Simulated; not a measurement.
# BeMe(OMe) (C₂H₆BeO): reading failed and doubtful runs

Aim: try 3 inputs for BeMe(OMe) (C₂H₆BeO) as typed, read how each ends, and find what has to change.

Computed with an electronic-structure code, Gaussian basis. Level: the settings change from run to run.

1 further run of the same task is left out (it didn't finish). Runs told in other sessions of the task aren't counted.

## 1. The molecule

An earlier r2SCAN-D4 in a triple-zeta def2 set relaxation fixed the geometry.

10 atoms, charge 0, spin multiplicity 1.

Atoms are counted from 1 here; the program's logs count them from 0.

Bond lengths: Be1–C2 1.688 Å, Be1–O6 1.389 Å, C2–H3 1.095 Å, C2–H4 1.095 Å, C2–H5 1.095 Å, O6–C7 1.383 Å, C7–H8 1.096 Å, C7–H9 1.096 Å, C7–H10 1.096 Å. Angles: C2–Be1–O6 180.0°, Be1–C2–H3 112.1°, Be1–C2–H4 112.1°, Be1–C2–H5 112.1°, H3–C2–H4 106.7°, H3–C2–H5 106.7°, H4–C2–H5 106.7°, Be1–O6–C7 179.9°, O6–C7–H8 110.8°, O6–C7–H9 110.8°, O6–C7–H10 110.8°, H8–C7–H9 108.1°, H8–C7–H10 108.1°, H9–C7–H10 108.1°.

As a file:

| atom | x (Å) | y (Å) | z (Å) |
| --- | --- | --- | --- |
| Be1 | 0.02690 | -0.18520 | 0.53389 |
| C2 | 0.11124 | -0.73435 | 2.12787 |
| H3 | -0.85048 | -0.64968 | 2.64390 |
| H4 | 0.83773 | -0.16839 | 2.71974 |
| H5 | 0.40857 | -1.78633 | 2.18537 |
| O6 | -0.04138 | 0.26669 | -0.77738 |
| C7 | -0.10890 | 0.71889 | -2.08282 |
| H8 | -1.04840 | 1.25434 | -2.26121 |
| H9 | -0.05479 | -0.11834 | -2.78802 |
| H10 | 0.71952 | 1.40238 | -2.30134 |

## 2. Input 1

Input file in.yaml:

```yaml
crystal:
  periodic: [false, false, false]
  atoms:
    - {symbol: Be, position_ang: [0.026898, -0.185204, 0.533891]}
    - {symbol: C, position_ang: [0.111235, -0.734348, 2.127870]}
    - {symbol: H, position_ang: [-0.850483, -0.649677, 2.643898]}
    - {symbol: H, position_ang: [0.837728, -0.168393, 2.719735]}
    - {symbol: H, position_ang: [0.408566, -1.786331, 2.185371]}
    - {symbol: O, position_ang: [-0.041384, 0.266689, -0.777377]}
    - {symbol: C, position_ang: [-0.108898, 0.718889, -2.082818]}
    - {symbol: H, position_ang: [-1.048399, 1.254337, -2.261212]}
    - {symbol: H, position_ang: [-0.054794, -0.118344, -2.788015]}
    - {symbol: H, position_ang: [0.719521, 1.402382, -2.301343]}
basis:
  gaussian: {orbitals: def2-SVPD, fitting: {mean_field: cc-pVTZ-jkfit}}
total_charge: 1
magnetization: {spin_polarized: true, initial_magnetization: 1}
hamiltonian: {xc: {name: PBE0}}
scf: {lower_state_search: light}
```

Command:

```sh
dft run in.yaml --threads 4 --pin off --events-out ev --progress --plain --max-ram 3916MiB
```

Log:

```text
Functional definition: PBE0
  name "PBE0"
  cite "Adamo & Barone, J. Chem. Phys. 110, 6158 (1999) doi:10.1063/1.478522"
  cite "Perdew, Burke & Ernzerhof, Phys. Rev. Lett. 77, 3865 (1996) doi:10.1103/PhysRevLett.77.3865"
  parent pbe
  parameter a = 0.25
  parameter kappa = 0.804
  parameter beta = 0.06672455060314922
  exchange = (1 - a)*pbe_x(kappa = kappa, mu = beta*pi^2/3) + a*exact_x
  correlation = pbe_c(beta = beta)
Error: <dir> the basis set cc-pVTZ-JKFIT has no functions for Be
```

Wall time 0.1 s (4 threads of Arm Neoverse V1, shared host).

What is wrong: The program refused the input. The fitting set named has no entry for an element of this molecule. Cure: leave the fitting key out, or name a set that covers all elements and suits the basis. The input also asks for charge 1 and multiplicity 2, not those of the species named; set them back first.

## 3. Input 2

Input file in.yaml:

```yaml
crystal:
  periodic: [true, true, true]
  atoms:
    - {symbol: Be, position_ang: [0.026898, -0.185204, 0.533891]}
    - {symbol: C, position_ang: [0.111235, -0.734348, 2.127870]}
    - {symbol: H, position_ang: [-0.850483, -0.649677, 2.643898]}
    - {symbol: H, position_ang: [0.837728, -0.168393, 2.719735]}
    - {symbol: H, position_ang: [0.408566, -1.786331, 2.185371]}
    - {symbol: O, position_ang: [-0.041384, 0.266689, -0.777377]}
    - {symbol: C, position_ang: [-0.108898, 0.718889, -2.082818]}
    - {symbol: H, position_ang: [-1.048399, 1.254337, -2.261212]}
    - {symbol: H, position_ang: [-0.054794, -0.118344, -2.788015]}
    - {symbol: H, position_ang: [0.719521, 1.402382, -2.301343]}
basis:
  gaussian: {orbitals: cc-pVDZ}
hamiltonian: {xc: {name: r2SCAN}, dispersion: d3bjatm}
scf: {omitted_lower_state_checks: [starts]}
output: {forces: true}
```

Launched as before.

Log:

```text
Error: YAML parse error: error: line 2 column 3: crystal: missing field `lattice` (a structure is typed as `lattice` and `atoms`, a molecule's as `atoms` in Å alone, or read from a run's directory, `checkpoint`)
 --> <input>:2:3
  |
1 | crystal:
2 |   periodic: [true, true, true]
  |   ^ crystal: missing field `lattice` (a structure is typed as `lattice` and `atoms`, a molecule's as `atoms` in Å alone, or read from a run's directory, `checkpoint`)
3 |   atoms:
4 |     - {symbol: Be, position_ang: [0.026898, -0.185204, 0.533891]}
  |
```

It took 0.05 s on 4 threads of Arm Neoverse V1, shared host.

Diagnosis: The program refused the input. The molecule is marked periodic without a cell. Fix: set periodic to false, or give a lattice.

## 4. Input 3

Input file in.yaml:

```yaml
crystal:
  periodic: [false, false, false]
  atoms:
    - {symbol: Be, position_ang: [-0.233609, -0.373611, 0.675355]}
    - {symbol: C, position_ang: [0.096035, -0.760314, 2.192733]}
    - {symbol: H, position_ang: [-0.973494, -0.590876, 2.642572]}
    - {symbol: H, position_ang: [0.801301, -0.036016, 2.904908]}
    - {symbol: H, position_ang: [0.325528, -1.774867, 2.216586]}
    - {symbol: O, position_ang: [0.144385, 0.436985, -0.863258]}
    - {symbol: C, position_ang: [-0.259155, 0.622955, -2.154638]}
    - {symbol: H, position_ang: [-1.185664, 1.162048, -2.422638]}
    - {symbol: H, position_ang: [-0.184116, -0.300680, -2.690250]}
    - {symbol: H, position_ang: [0.938916, 1.611029, -2.373591]}
basis:
  gaussian: {orbitals: def2-SVP, fitting: {mean_field: cc-pVTZ-jkfit}}
total_charge: 3
magnetization: {spin_polarized: true, initial_magnetization: 1}
hamiltonian: {xc: {name: SVWN5}}
output: {forces: true}
```

The command is unchanged.

Log:

```text
Functional definition: SVWN5
  name "SVWN5"
  cite "Dirac, Proc. Camb. Phil. Soc. 26, 376 (1930) doi:10.1017/S0305004100016108"
  cite "Slater, Phys. Rev. 81, 385 (1951) doi:10.1103/PhysRev.81.385"
  cite "Vosko, Wilk & Nusair, Can. J. Phys. 58, 1200 (1980) doi:10.1139/p80-159"
  exchange = slater_x
  correlation = vwn5_c
Error: <dir> the basis set cc-pVTZ-JKFIT has no functions for Be
```

Run time: 0.1 s. Hardware: 4 threads of Arm Neoverse V1, shared host.

What is wrong: The program refused the input. The fitting set named has no entry for an element of this molecule. Cure: leave the fitting key out, or name a set that covers all elements and suits the basis. The input also asks for charge 3 and multiplicity 2, not those of the species named; set them back first. Its coordinates are also moved off the relaxed structure.

## 5. Summary

| input | level | ended | cause | time |
| --- | --- | --- | --- | --- |
| 1 | PBE0/def2-SVPD | refused | the fitting set named has no entry for an element of this molecule | 0.1 s |
| 2 | r2SCAN/cc-pVDZ | refused | the molecule is marked periodic without a cell | 0.05 s |
| 3 | SVWN5/def2-SVP | refused | the fitting set named has no entry for an element of this molecule | 0.1 s |

**Reading.** 3 refused. A refusal costs next to no computing time.
